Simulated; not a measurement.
# BH2 (doublet): one geometry, many settings at distance B1–H2 = 1.191 Å

Aim: run BH2 (doublet) at one geometry under a spread of methods and options, and see what each costs and gives.

Program: an electronic-structure code, Gaussian basis. Level of theory: the settings change from run to run. These are calculated values, not measurements.

15 further runs of the same task are left out: 11 that didn't finish, 4 set aside as unsound or not needed.

## (1) The system

The geometry derives from a PBE0/def2-TZVP stationary point (not a proven minimum). One bond is set to the value named and the two fragments are kept rigid.

3 atoms, charge 0, spin multiplicity 2.

Atoms are counted from 1 here; the program's logs count them from 0.

Bond lengths: B1–H2 1.191 Å, B1–H3 1.191 Å. Angles: H2–B1–H3 129.4°.

## (2) HF/STO-3G

The input, in.yaml:

```yaml
crystal:
  periodic: [false, false, false]
  atoms:
    - {symbol: B, position_ang: [0.000000, -0.080006, 0.000000]}
    - {symbol: H, position_ang: [0.000000, 0.429067, -1.077008]}
    - {symbol: H, position_ang: [0.000000, 0.429067, 1.077008]}
basis:
  gaussian: {orbitals: STO-3G}
magnetization: {spin_polarized: true, initial_magnetization: 1}
hamiltonian: {xc: hf}
output: {orbitals: {seedname: orbitals}}
```

Launch:

```console
$ dft run in.yaml --threads 1 --pin off --events-out ev --progress --plain --max-ram 2393MiB
```

The log of the run:

```text
Functional definition: HF
  name "HF"
  cite "Fock, Z. Phys. 61, 126 (1930) doi:10.1007/BF01340294"
  parent pbe
  exchange = exact_x
  correlation = 0
84 factors; integrals over basis functions are off by at most 3.2e-5 eV
mean field evaluation 1: about -690.5218 eV, gradient 7.6e0 eV
mean field evaluation 2: about -690.5230 eV, gradient 7.5e0 eV
mean field evaluation 4: about -691.3865 eV, gradient 7.5e-1 eV
mean field evaluation 8: about -691.3973 eV, gradient 9.2e-3 eV
mean field -691.39727032 eV, -25.4083810384 hartree, gradient 2.8e-5 eV, S^2 0.751785; 0 other end points of the search recorded, 0 dependent functions left out
reference -691.39727032 eV, -25.4083810384 hartree; 4, 3 occupied and 3, 4 virtual orbitals, 84 factors
Total energy: -691.39727032 eV, -25.4083810384 hartree
```

Run time: 0.06 s. Hardware: 1 thread of Arm Neoverse V2, shared host.

From the report: ⟨S²⟩ of the determinant 0.752 (pure doublet: 0.75).

## (3) CCSD(T) on ROHF/aug-cc-pVDZ

The input, in.yaml:

```yaml
crystal:
  periodic: [false, false, false]
  atoms:
    - {symbol: B, position_ang: [0.000000, -0.080006, 0.000000]}
    - {symbol: H, position_ang: [0.000000, 0.429067, -1.077008]}
    - {symbol: H, position_ang: [0.000000, 0.429067, 1.077008]}
basis:
  gaussian: {orbitals: aug-cc-pVDZ}
magnetization: {spin_polarized: false, initial_magnetization: 1}
correlation: {method: ccsd_t, electrons: outside_noble_gas}
scf: {lower_state_search: off}
output: {forces: true}
```

The command is unchanged.

The log of the run:

```text
Functional definition: HF
  name "HF"
  cite "Fock, Z. Phys. 61, 126 (1930) doi:10.1007/BF01340294"
  parent pbe
  exchange = exact_x
  correlation = 0
these checks for a lower state are left out or cut short: starts, cluster_reference, orbital_swaps, neighbouring_geometries, increment
396 factors; integrals over basis functions are off by at most 8.0e-4 eV
mean field evaluation 1: about -700.0590 eV, gradient 8.5e0 eV
mean field evaluation 2: about -700.0581 eV, gradient 8.5e0 eV
mean field evaluation 4: about -700.7514 eV, gradient 5.1e-1 eV
mean field evaluation 8: about -700.7571 eV, gradient 1.4e-3 eV
mean field -700.75708564 eV, -25.7523479071 hartree, gradient 1.1e-6 eV, S^2 0.750000; 0 other end points of the search recorded, 0 dependent functions left out
1 core orbitals not correlated: weight in the atoms' cores, before any rotation towards them, 1.000 or more for the frozen orbitals, at most 0.000 for the correlated occupied ones
reference -700.75708564 eV, -25.7523479071 hartree; 3, 2 occupied and 37, 38 virtual orbitals, 396 factors
second order -1.87947899 eV of doubles, -0.02324723 eV of singles
cycle   1  -2.30228421 eV  change   -4.0e-1 eV  update   4.4e-2
cycle   2  -2.44697419 eV  change   -1.4e-1 eV  update   1.6e-2
cycle   3  -2.45287791 eV  change   -5.9e-3 eV  update   4.9e-3
cycle   4  -2.45373673 eV  change   -8.6e-4 eV  update   1.4e-3
cycle   5  -2.45360261 eV  change    1.3e-4 eV  update   4.1e-4
cycle   6  -2.45359446 eV  change    8.2e-6 eV  update   1.2e-4
cycle   7  -2.45364676 eV  change   -5.2e-5 eV  update   3.7e-5
cycle   8  -2.45364453 eV  change    2.2e-6 eV  update   1.3e-5
cycle   9  -2.45363886 eV  change    5.7e-6 eV  update   4.5e-6
cycle  10  -2.45364087 eV  change   -2.0e-6 eV  update   1.5e-6
cycle  11  -2.45364085 eV  change    2.2e-8 eV  update   5.4e-7
perturbative correction -0.03760679 eV, -0.0013820239 hartree
the calculation of the forces begins
Total energy: -703.24833328 eV, -25.8438995690 hartree
Atom 0 at     0.000000    -0.080006     0.000000 Å, force     0.000000    -0.327384     0.000000 eV/Å
Atom 1 at     0.000000     0.429067    -1.077008 Å, force    -0.000000     0.163692    -0.284194 eV/Å
Atom 2 at     0.000000     0.429067     1.077008 Å, force     0.000000     0.163692     0.284194 eV/Å
Dipole moment:    -0.000000     0.099416    -0.000000 e Å
Checks for a lower state left out: starts, cluster_reference, orbital_swaps, neighbouring_geometries, increment
```

Run time: 1.1 s. Hardware: 1 thread of Arm Neoverse V2, shared host.

From the report: correlation -2.4912 eV; T1 0.015; largest double amplitude 0.03.

## (4) CCSD(T) on ROHF/pcseg-2

in.yaml, as its differences from that of step 3:

```diff
@@ -7,6 +7,5 @@
 basis:
-  gaussian: {orbitals: aug-cc-pVDZ}
+  gaussian: {orbitals: pcseg-2}
 magnetization: {spin_polarized: false, initial_magnetization: 1}
 correlation: {method: ccsd_t, electrons: outside_noble_gas}
-scf: {lower_state_search: off}
-output: {forces: true}
+accuracy: high
```

Launched as before.

The log of the run:

```text
Functional definition: HF
  name "HF"
  cite "Fock, Z. Phys. 61, 126 (1930) doi:10.1007/BF01340294"
  parent pbe
  exchange = exact_x
  correlation = 0
885 factors; integrals over basis functions are off by at most 2.9e-9 eV
mean field evaluation 1: about -700.1768 eV, gradient 8.9e0 eV
mean field evaluation 2: about -700.1757 eV, gradient 8.9e0 eV
mean field evaluation 4: about -700.8919 eV, gradient 3.5e-1 eV
mean field evaluation 8: about -700.8930 eV, gradient 2.2e-4 eV
mean field evaluation 16: about -700.1768 eV, gradient 8.9e0 eV
mean field evaluation 32: about -699.4901 eV, gradient 5.2e-2 eV
mean field -700.89301105 eV, -25.7573430738 hartree, gradient 1.4e-8 eV, S^2 0.750000; 3 other end points of the search recorded, 0 dependent functions left out
determinant -700.89301105 eV, -25.7573430738 hartree, with singles and doubles -703.71147806 eV, -25.8609198259 hartree
determinant -699.49012959 eV, -25.7057881310 hartree, with singles and doubles -702.52922551 eV, -25.8174728460 hartree
1 core orbitals not correlated: weight in the atoms' cores, before any rotation towards them, 1.000 or more for the frozen orbitals, at most 0.000 for the correlated occupied ones
reference -700.89301105 eV, -25.7573430738 hartree; 3, 2 occupied and 54, 55 virtual orbitals, 885 factors
second order -2.22282893 eV of doubles, -0.02398990 eV of singles
cycle   1  -2.73436736 eV  change   -2.2e-1 eV  update   1.3e-2
cycle   2  -2.73835578 eV  change   -4.0e-3 eV  update   3.3e-3
cycle   3  -2.73999816 eV  change   -1.6e-3 eV  update   1.3e-3
cycle   4  -2.74040684 eV  change   -4.1e-4 eV  update   3.6e-4
cycle   5  -2.74040760 eV  change   -7.5e-7 eV  update   1.1e-4
cycle   6  -2.74041367 eV  change   -6.1e-6 eV  update   3.6e-5
cycle   7  -2.74042621 eV  change   -1.3e-5 eV  update   1.1e-5
cycle   8  -2.74042827 eV  change   -2.1e-6 eV  update   2.9e-6
cycle   9  -2.74042855 eV  change   -2.8e-7 eV  update   8.1e-7
cycle  10  -2.74042866 eV  change   -1.0e-7 eV  update   2.1e-7
cycle  11  -2.74042867 eV  change   -8.5e-9 eV  update   6.5e-8
cycle  12  -2.74042867 eV  change   5.7e-10 eV  update   2.4e-8
cycle  13  -2.74042866 eV  change   4.4e-10 eV  update   1.5e-8
cycle  14  -2.74042866 eV  change    3.5e-9 eV  update   4.8e-8
cycle  15  -2.74042866 eV  change   -3.1e-9 eV  update   1.7e-8
cycle  16  -2.74042867 eV  change   -2.5e-9 eV  update   4.7e-9
cycle  17  -2.74042867 eV  change  -4.8e-10 eV  update   1.5e-9
cycle  18  -2.74042867 eV  change  -7.4e-12 eV  update  4.5e-10
perturbative correction -0.04917678 eV, -0.0018072132 hartree
Total energy: -703.68261650 eV, -25.8598591830 hartree
```

Wall time 1.9 s (1 thread of Arm Neoverse V2, shared host); peak memory 0.27 GiB.

From the report: correlation -2.7896 eV; T1 0.014; largest double amplitude 0.04.

## (5) CCSD on ROHF/def2-SVP

in.yaml, as its differences from that of step 4:

```diff
@@ -7,5 +7,4 @@
 basis:
-  gaussian: {orbitals: pcseg-2}
+  gaussian: {orbitals: def2-SVP, fitting: {mean_field: def2-universal-jkfit}}
 magnetization: {spin_polarized: false, initial_magnetization: 1}
-correlation: {method: ccsd_t, electrons: outside_noble_gas}
-accuracy: high
+correlation: {method: ccsd, electrons: valence}
```

Launched as before.

The log of the run:

```text
Functional definition: HF
  name "HF"
  cite "Fock, Z. Phys. 61, 126 (1930) doi:10.1007/BF01340294"
  parent pbe
  exchange = exact_x
  correlation = 0
111 factors; integrals over basis functions are off by at most 2.8e-1 eV
mean field evaluation 1: about -699.4921 eV, gradient 8.8e0 eV
mean field evaluation 2: about -700.0894 eV, gradient 2.4e0 eV
mean field evaluation 4: about -700.1456 eV, gradient 9.3e-2 eV
mean field evaluation 8: about -700.0895 eV, gradient 2.4e0 eV
mean field evaluation 16: about -700.1444 eV, gradient 3.0e-1 eV
mean field -700.14568128 eV, -25.7298792111 hartree, gradient 2.0e-6 eV, S^2 0.750000; 3 other end points of the search recorded, 0 dependent functions left out
mean field evaluation 32: about -700.0803 eV, gradient 2.5e0 eV
determinant -700.14568128 eV, -25.7298792111 hartree, with singles and doubles -702.49635458 eV, -25.8162648616 hartree
determinant -698.75491806 eV, -25.6787696057 hartree, with singles and doubles -701.30067595 eV, -25.7723244826 hartree
1 core orbitals not correlated: weight in the atoms' cores, before any rotation towards them, 1.000 or more for the frozen orbitals, at most 0.000 for the correlated occupied ones
reference -700.14568128 eV, -25.7298792111 hartree; 3, 2 occupied and 20, 21 virtual orbitals, 111 factors
second order -1.81243750 eV of doubles, -0.02077385 eV of singles
cycle   1  -2.35072481 eV  change   -5.2e-5 eV  update   6.9e-5
cycle   2  -2.35075492 eV  change   -3.0e-5 eV  update   3.6e-5
cycle   3  -2.35075456 eV  change    3.6e-7 eV  update   9.6e-6
cycle   4  -2.35075143 eV  change    3.1e-6 eV  update   3.6e-6
Total energy: -702.49643271 eV, -25.8162677328 hartree
```

Run time: 0.27 s. Hardware: 1 thread of Arm Neoverse V2, shared host.

From the report: correlation -2.3508 eV; T1 0.012; largest double amplitude 0.05.

## (6) CCSD(T) on UHF/aug-cc-pVDZ

The input, in.yaml:

```yaml
crystal:
  periodic: [false, false, false]
  atoms:
    - {symbol: B, position_ang: [0.000000, -0.080006, 0.000000]}
    - {symbol: H, position_ang: [0.000000, 0.429067, -1.077008]}
    - {symbol: H, position_ang: [0.000000, 0.429067, 1.077008]}
basis:
  gaussian: {orbitals: aug-cc-pVDZ}
magnetization: {spin_polarized: true, initial_magnetization: 1}
hamiltonian: {pseudopotentials: {relativity: scalar}}
correlation: {method: ccsd_t, electrons: outside_noble_gas}
output: {forces: true}
```

Same command.

The log of the run:

```text
Functional definition: HF
  name "HF"
  cite "Fock, Z. Phys. 61, 126 (1930) doi:10.1007/BF01340294"
  parent pbe
  exchange = exact_x
  correlation = 0
396 factors; integrals over basis functions are off by at most 8.0e-4 eV
mean field evaluation 1: about -700.2661 eV, gradient 7.1e0 eV
mean field evaluation 2: about -700.2652 eV, gradient 7.1e0 eV
mean field evaluation 4: about -700.9589 eV, gradient 6.3e-1 eV
mean field evaluation 8: about -700.9685 eV, gradient 1.5e-3 eV
mean field evaluation 16: about -695.3715 eV, gradient 9.3e0 eV
mean field evaluation 32: about -700.9656 eV, gradient 3.3e-1 eV
mean field evaluation 64: about -699.6518 eV, gradient 1.5e-1 eV
mean field evaluation 96: about -689.9253 eV, gradient 3.6e-2 eV
mean field -700.96853486 eV, -25.7601185227 hartree, gradient 1.9e-6 eV, S^2 0.753715; 5 other end points of the search recorded, 0 dependent functions left out
determinant -700.96853486 eV, -25.7601185227 hartree, with singles and doubles -703.39621939 eV, -25.8493342835 hartree
determinant -699.65214184 eV, -25.7117419713 hartree, with singles and doubles -702.20823109 eV, -25.8056765187 hartree
1 core orbitals not correlated: weight in the atoms' cores, before any rotation towards them, 1.000 or more for the frozen orbitals, at most 0.000 for the correlated occupied ones
reference -700.96853486 eV, -25.7601185227 hartree; 3, 2 occupied and 37, 38 virtual orbitals, 396 factors
second order -1.87045459 eV of doubles, -0.00000000 eV of singles
cycle   1  -2.40943417 eV  change   -1.2e-1 eV  update   1.4e-2
cycle   2  -2.41401868 eV  change   -4.6e-3 eV  update   4.9e-3
cycle   3  -2.41681811 eV  change   -2.8e-3 eV  update   1.6e-3
cycle   4  -2.41747826 eV  change   -6.6e-4 eV  update   5.2e-4
cycle   5  -2.41752403 eV  change   -4.6e-5 eV  update   1.9e-4
cycle   6  -2.41756301 eV  change   -3.9e-5 eV  update   6.7e-5
cycle   7  -2.41758484 eV  change   -2.2e-5 eV  update   2.0e-5
cycle   8  -2.41758785 eV  change   -3.0e-6 eV  update   6.0e-6
cycle   9  -2.41758785 eV  change   -3.6e-9 eV  update   2.2e-6
cycle  10  -2.41758774 eV  change    1.1e-7 eV  update   8.2e-7
cycle  11  -2.41758775 eV  change   -9.1e-9 eV  update   3.2e-7
perturbative correction -0.03718825 eV, -0.0013666431 hartree
the calculation of the forces begins
Total energy: -703.42331087 eV, -25.8503298770 hartree
Relativity: scalar
Atom 0 at     0.000000    -0.080006     0.000000 Å, force    -0.000000    -0.323574    -0.000000 eV/Å
Atom 1 at     0.000000     0.429067    -1.077008 Å, force     0.000000     0.161787    -0.280837 eV/Å
Atom 2 at     0.000000     0.429067     1.077008 Å, force     0.000000     0.161787     0.280837 eV/Å
Dipole moment:     0.000000     0.099483     0.000000 e Å
```

Run time: 1.3 s. Hardware: 1 thread of Arm Neoverse V2, shared host.

From the report: ⟨S²⟩ of the determinant 0.754 (pure doublet: 0.75); correlation -2.4548 eV; T1 0.009; largest double amplitude 0.03.

## (7) All runs side by side

Where basis and cores are those of an earlier FCI/aug-cc-pVDZ run (-703.2604 eV), and the state is the same kind, the miss against it is given.

| level | correlated | functions | energy (eV) | from FCI (meV) | time |
| --- | --- | --- | --- | --- | --- |
| HF/STO-3G |  | 7 | -691.3973 |  | 0.06 s |
| CCSD(T) on ROHF/aug-cc-pVDZ | outside noble gas | 41 | -703.2483 | 12.1 | 1.1 s |
| CCSD(T) on ROHF/pcseg-2 | outside noble gas | 58 | -703.6826 |  | 1.9 s |
| CCSD on ROHF/def2-SVP | valence | 24 | -702.4964 |  | 0.27 s |
| CCSD(T) on UHF/aug-cc-pVDZ (relativity set) | outside noble gas | 41 | -703.4233 |  | 1.3 s |

## (8) What came out

| quantity | value |
| --- | --- |
| runs | 5 |
| quickest | HF/STO-3G, 0.06 s |
| slowest | CCSD(T) on ROHF/pcseg-2, 1.9 s |

What this shows: Total energies in different bases, with other cores or another treatment of relativity can't be set against each other. CCSD(T) on ROHF/pcseg-2 took 32 times as long as HF/STO-3G; the jobs differ in more than the method.
